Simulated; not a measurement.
# BSiH3 (triplet): the correlation ladder at distance B1–H4 along a hydrogen transfer = 1.983 Å, cc-pVTZ

Aim: climb from Hartree-Fock through coupled cluster and multireference methods for BSiH3 (triplet) at one geometry and basis, and see what each rung misses.

Method: cc-pVTZ, core rule «outside noble gas», up to 6 orbitals frozen; program: unnamed code, Gaussian basis.

The runs, in order: UHF; CCSD(T) on ROHF; CCSD(T) on UHF; BCCD(T) on ROHF; CISD; CCSDT(Q) on ROHF; CCSDT(Q) on UHF; CASSCF and NEVPT2, 4 electrons in 4 orbitals; CASSCF and NEVPT2, 10 electrons in 11 orbitals.

1 further run of the same task is left out (for a known fault of the program).

**1. The system**

The geometry derives from fragments relaxed apart (PBE0/def2-TZVP) and kept rigid, so it is no stationary point. A hydrogen atom is moved between rigid fragments.

5 atoms, charge 0, spin multiplicity 3.

Atoms are counted from 1 here; the program's logs count them from 0.

Bond lengths: B1–H2 1.193 Å, B1–H3 1.193 Å, H4–Si5 1.440 Å. Angles: H2–B1–H3 120.0°.

In the tables R marks a restricted open-shell determinant and U an unrestricted one; 'pair' is the active space of 4 electrons in 4 orbitals; 'valence' is the active space of 10 electrons in 11 orbitals; energies count from the table's Hartree-Fock row.

**2. UHF**

in.yaml reads:

```yaml
crystal:
  periodic: [false, false, false]
  atoms:
    - {symbol: B, position_ang: [-2.312303, 0.000000, 0.000000]}
    - {symbol: H, position_ang: [-2.909036, 1.033571, 0.000000]}
    - {symbol: H, position_ang: [-2.909036, -1.033571, 0.000000]}
    - {symbol: H, position_ang: [-0.329303, 0.000000, 0.000000]}
    - {symbol: Si, position_ang: [1.110697, 0.000000, 0.000000]}
basis:
  gaussian: {orbitals: cc-pVTZ}
magnetization: {spin_polarized: true, initial_magnetization: 2}
hamiltonian: {xc: hf}
output: {orbitals: {seedname: orbitals}}
```

Command:

```console
$ dft run in.yaml --threads 1 --pin off --events-out ev --progress --plain --max-ram 4096MiB --backend cpu
```

The program printed:

```text
Functional definition: HF
  name "HF"
  cite "Fock, Z. Phys. 61, 126 (1930) doi:10.1007/BF01340294"
  parent pbe
  exchange = exact_x
  correlation = 0
788 factors; their error is unknown
mean field evaluation 1: about -8573.4714 eV, gradient 1.2e1 eV
mean field evaluation 2: about -8575.6317 eV, gradient 5.6e0 eV
mean field evaluation 4: about -8576.1589 eV, gradient 7.5e-1 eV
mean field evaluation 8: about -8576.1734 eV, gradient 1.2e-1 eV
mean field evaluation 16: about -8576.3933 eV, gradient 3.8e-1 eV
mean field evaluation 32: about -8576.3798 eV, gradient 1.5e-1 eV
mean field evaluation 64: about -8576.3682 eV, gradient 3.0e-2 eV
mean field evaluation 96: about -8576.3895 eV, gradient 2.1e-1 eV
mean field evaluation 128: about -8576.3720 eV, gradient 1.1e0 eV
mean field evaluation 160: about -8576.3645 eV, gradient 3.7e-1 eV
mean field evaluation 192: about -8576.3797 eV, gradient 1.6e-1 eV
mean field evaluation 224: about -8576.3886 eV, gradient 1.1e-1 eV
mean field evaluation 256: about -8573.9305 eV, gradient 7.4e0 eV
mean field -8576.39521850 eV, -315.1767109902 hartree, gradient 6.0e-6 eV, S^2 2.174726; 11 other end points of the search recorded, 0 dependent functions left out
reference -8576.39521850 eV, -315.1767109902 hartree; 12, 10 occupied and 94, 96 virtual orbitals, 788 factors
Total energy: -8576.39521850 eV, -315.1767109902 hartree
```

It took 12 s on 1 thread of AMD EPYC 7R13, shared host.

From the report: ⟨S²⟩ of the determinant 2.175 (pure triplet: 2.00).

**3. CCSD(T) on ROHF**

Changes to in.yaml since step 2:

```diff
@@ -10,4 +10,4 @@
   gaussian: {orbitals: cc-pVTZ}
-magnetization: {spin_polarized: true, initial_magnetization: 2}
-hamiltonian: {xc: hf}
-output: {orbitals: {seedname: orbitals}}
+magnetization: {spin_polarized: false, initial_magnetization: 2}
+correlation: {method: ccsd_t, electrons: outside_noble_gas}
+output: {forces: true}
```

Command:

```console
$ dft run in.yaml --threads 2 --pin off --events-out ev --progress --plain --max-ram 24576MiB --backend cuda --devices 0, --max-vram 18GiB
```

The program printed, shortened:

```text
Functional definition: HF
  name "HF"
  cite "Fock, Z. Phys. 61, 126 (1930) doi:10.1007/BF01340294"
  parent pbe
[...]
611 factors; integrals over basis functions are off by at most 1.9e-3 eV
[...]
mean field -8576.19166028 eV, -315.1692303639 hartree, gradient 5.9e-6 eV, S^2 2.000000; 19 other end points of the search recorded, 0 dependent functions left out
[...]
determinant -8576.19166028 eV, -315.1692303639 hartree, with singles and doubles -8582.37546602 eV, -315.3964810333 hartree
determinant -8576.15818187 eV, -315.1680000548 hartree, with singles and doubles -8582.34032474 eV, -315.3951896149 hartree
determinant -8575.42310247 eV, -315.1409863851 hartree, with singles and doubles -8581.83213035 eV, -315.3765138157 hartree
determinant -8575.34239398 eV, -315.1380204028 hartree, with singles and doubles -8581.66887967 eV, -315.3705144636 hartree
[...]
reference -8576.19166028 eV, -315.1692303639 hartree; 6, 4 occupied and 94, 96 virtual orbitals, 611 factors
second order -4.79496748 eV of doubles, -0.10728301 eV of singles
cycle   1  -6.03373712 eV  change   -5.6e-7 eV  update   1.7e-6
[...]
cycle   8  -6.03373706 eV  change   -5.8e-9 eV  update   1.6e-8
perturbative correction -0.17501694 eV, -0.0064317540 hartree
[...]
the multipliers restart with 30 DIIS vectors
[...]
Total energy: -8582.40041429 eV, -315.3973978651 hartree
Atom 0 at    -2.312303     0.000000     0.000000 Å, force    -0.763602     0.000000    -0.000000 eV/Å
Atom 1 at    -2.909036     1.033571     0.000000 Å, force     0.158990     0.154857     0.000000 eV/Å
Atom 2 at    -2.909036    -1.033571     0.000000 Å, force     0.158990    -0.154857     0.000000 eV/Å
Atom 3 at    -0.329303     0.000000     0.000000 Å, force    -1.927466     0.000000     0.000000 eV/Å
Atom 4 at     1.110697     0.000000     0.000000 Å, force     2.373088    -0.000000    -0.000000 eV/Å
Dipole moment:    -0.068040     0.000000     0.000000 e Å
```

Wall time 41 s (1 × H100 (card shared with other runs) with 2 threads of AMD EPYC 7R13, shared host); peak host memory 0.95 GiB.

From the report: correlation -6.2088 eV; T1 0.025; largest double amplitude 0.07.

**4. CCSD(T) on UHF**

Changes to in.yaml since step 3:

```diff
@@ -10,3 +10,3 @@
   gaussian: {orbitals: cc-pVTZ}
-magnetization: {spin_polarized: false, initial_magnetization: 2}
+magnetization: {spin_polarized: true, initial_magnetization: 2}
 correlation: {method: ccsd_t, electrons: outside_noble_gas}
```

The command is unchanged.

The program printed, shortened:

```text
Functional definition: HF
  name "HF"
  cite "Fock, Z. Phys. 61, 126 (1930) doi:10.1007/BF01340294"
  parent pbe
[...]
611 factors; integrals over basis functions are off by at most 1.9e-3 eV
[...]
mean field -8576.39549883 eV, -315.1767212925 hartree, gradient 2.1e-6 eV, S^2 2.174724; 31 other end points of the search recorded, 0 dependent functions left out
determinant -8576.39549883 eV, -315.1767212925 hartree, with singles and doubles -8582.33875431 eV, -315.3951319027 hartree
determinant -8576.36732629 eV, -315.1756859706 hartree, with singles and doubles -8582.30032713 eV, -315.3937197300 hartree
determinant -8576.34815732 eV, -315.1749815241 hartree, with singles and doubles -8582.33726185 eV, -315.3950770560 hartree
determinant -8575.97932277 eV, -315.1614271043 hartree, with singles and doubles -8581.77482948 eV, -315.3744080476 hartree
[...]
reference -8576.38013917 eV, -315.1761568351 hartree; 6, 4 occupied and 94, 96 virtual orbitals, 611 factors
second order -4.69721389 eV of doubles, -0.00000000 eV of singles
cycle   1  -5.85159898 eV  change   -1.5e-6 eV  update   1.5e-6
cycle   2  -5.85159950 eV  change   -5.2e-7 eV  update   8.9e-7
perturbative correction -0.16876086 eV, -0.0062018473 hartree
[...]
Total energy: -8582.40049953 eV, -315.3974009976 hartree
Atom 0 at    -2.312303     0.000000     0.000000 Å, force    -0.766422    -0.000001     0.000002 eV/Å
Atom 1 at    -2.909036     1.033571     0.000000 Å, force     0.159228     0.154623    -0.000001 eV/Å
Atom 2 at    -2.909036    -1.033571     0.000000 Å, force     0.159228    -0.154623    -0.000001 eV/Å
Atom 3 at    -0.329303     0.000000     0.000000 Å, force    -1.923331     0.000002    -0.000000 eV/Å
Atom 4 at     1.110697     0.000000     0.000000 Å, force     2.371296    -0.000001    -0.000000 eV/Å
Dipole moment:    -0.068416     0.000000    -0.000000 e Å
```

Wall time 33 s (1 × H100 (card shared with other runs) with 2 threads of AMD EPYC 7R13, shared host); peak host memory 0.95 GiB.

From the report: ⟨S²⟩ of the determinant 2.025 (pure triplet: 2.00); correlation -6.0204 eV; T1 0.019; largest double amplitude 0.07.

**5. BCCD(T) on ROHF**

Changes to in.yaml since step 4:

```diff
@@ -10,4 +10,3 @@
   gaussian: {orbitals: cc-pVTZ}
-magnetization: {spin_polarized: true, initial_magnetization: 2}
-correlation: {method: ccsd_t, electrons: outside_noble_gas}
-output: {forces: true}
+magnetization: {spin_polarized: false, initial_magnetization: 2}
+correlation: {method: bccd_t, electrons: outside_noble_gas}
```

Launched as before.

The program printed, shortened:

```text
Functional definition: HF
  name "HF"
  cite "Fock, Z. Phys. 61, 126 (1930) doi:10.1007/BF01340294"
  parent pbe
[...]
611 factors; integrals over basis functions are off by at most 1.9e-3 eV
[...]
mean field -8576.19166028 eV, -315.1692303639 hartree, gradient 5.9e-6 eV, S^2 2.000000; 19 other end points of the search recorded, 0 dependent functions left out
[...]
determinant -8576.19166028 eV, -315.1692303639 hartree, with singles and doubles -8582.37546602 eV, -315.3964810333 hartree
determinant -8576.15818187 eV, -315.1680000548 hartree, with singles and doubles -8582.34032474 eV, -315.3951896149 hartree
determinant -8575.42310247 eV, -315.1409863851 hartree, with singles and doubles -8581.83213035 eV, -315.3765138157 hartree
determinant -8575.34239398 eV, -315.1380204028 hartree, with singles and doubles -8581.66887967 eV, -315.3705144636 hartree
[...]
determinant -8576.15818187 eV, -315.1680000548 hartree, with singles and doubles -8582.18929707 eV, -315.3896394506 hartree
determinant -8575.42310247 eV, -315.1409863851 hartree, with singles and doubles -8581.70797507 eV, -315.3719511933 hartree
determinant -8575.25570030 eV, -315.1348344690 hartree, with singles and doubles -8581.76127705 eV, -315.3739100050 hartree
6 core orbitals not correlated: weight in the atoms' cores, before any rotation towards them, 1.000 or more for the frozen orbitals, at most 0.000 for the correlated occupied ones
reference -8576.19166028 eV, -315.1692303639 hartree; 6, 4 occupied and 94, 96 virtual orbitals, 611 factors
second order -4.79496748 eV of doubles, -0.10728301 eV of singles
cycle   1  -6.03498708 eV  change   -1.3e-3 eV  update   4.9e-3
[...]
cycle   8  -6.03124610 eV  change   -5.8e-6 eV  update   9.0e-6
perturbative correction -0.17738563 eV, -0.0065188017 hartree
Total energy: -8582.40029202 eV, -315.3973933718 hartree
```

Wall time 34 s (1 × H100 (card shared with other runs) with 2 threads of AMD EPYC 7R13, shared host); peak host memory 0.8 GiB.

From the report: correlation -6.2086 eV; largest double amplitude 0.07.

**6. CISD**

Changes to in.yaml since step 5:

```diff
@@ -11,2 +11,2 @@
 magnetization: {spin_polarized: false, initial_magnetization: 2}
-correlation: {method: bccd_t, electrons: outside_noble_gas}
+correlation: {active_space: {ras: {orbitals: [4, 2, 94], electrons: 10, max_holes: 2, max_particles: 2}, fixed_orbitals: true}}
```

Command:

```console
$ dft run in.yaml --threads 1 --pin off --events-out ev --progress --plain --max-ram 4096MiB --backend cpu
```

The program printed, shortened:

```text
Functional definition: HF
  name "HF"
  cite "Fock, Z. Phys. 61, 126 (1930) doi:10.1007/BF01340294"
  parent pbe
[...]
611 factors; integrals over basis functions are off by at most 1.9e-3 eV
[...]
mean field -8576.19166028 eV, -315.1692303639 hartree, gradient 5.9e-6 eV, S^2 2.000000; 19 other end points of the search recorded, 0 dependent functions left out
reference -8576.19166028 eV, -315.1692303639 hartree; 12, 10 occupied and 94, 96 virtual orbitals, 611 factors
state -8581.74467742 eV, -315.3732999796 hartree
Total energy: -8581.74467742 eV, -315.3732999796 hartree
```

Wall time 27 s (1 thread of AMD EPYC 7R13, shared host); peak memory 0.55 GiB.

From the report: 323,274 determinants.

[end of part 1 of 2]
